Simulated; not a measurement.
Results of r²SCAN-D4 (PAW) for 1T (CdI2-type) ZrS₂.

Run with plane-wave cutoff 500 eV, 12×12×8 k mesh (along the axes of the cell as run), gaussian smearing 0.02 eV, scalar-relativistic PAW data made under PBE.

Computed at the level's own relaxed cell.

Question: Estimate the equilibrium volume per atom, lattice constant a, c axis length and band gap that the calculation returns.

Answer: 
- equilibrium volume per atom = 23.20 Å³/atom
- lattice constant a = 3.680 Å
- c axis length = 5.932 Å
- band gap = 1.26 eV (on the SCF k mesh)

Measured, for comparison: band gap 1.7 eV (temperature not stated, not corrected to a static lattice, fundamental, indirect, our sources range from 1.68 to 1.78; as tabulated in Rybak et al. (2022), arXiv:2210.12074); lattice constant a 3.662 Å (temperature not stated, not corrected to a static lattice; as tabulated in Björkman (2014), arXiv:1406.2436); lattice parameter c 5.805 Å (temperature not stated, zero-point anharmonic expansion removed (computed with revB86b-DF2); no thermal correction; as tabulated in Björkman (2014), arXiv:1406.2436). Computed (rounded) less measured: lattice constant a +0.5 %, lattice parameter c +2.2 %.

Spin–orbit coupling is not included.

The result took roughly 90 core-seconds.

The program is a quantum-chemistry and plane-wave code.
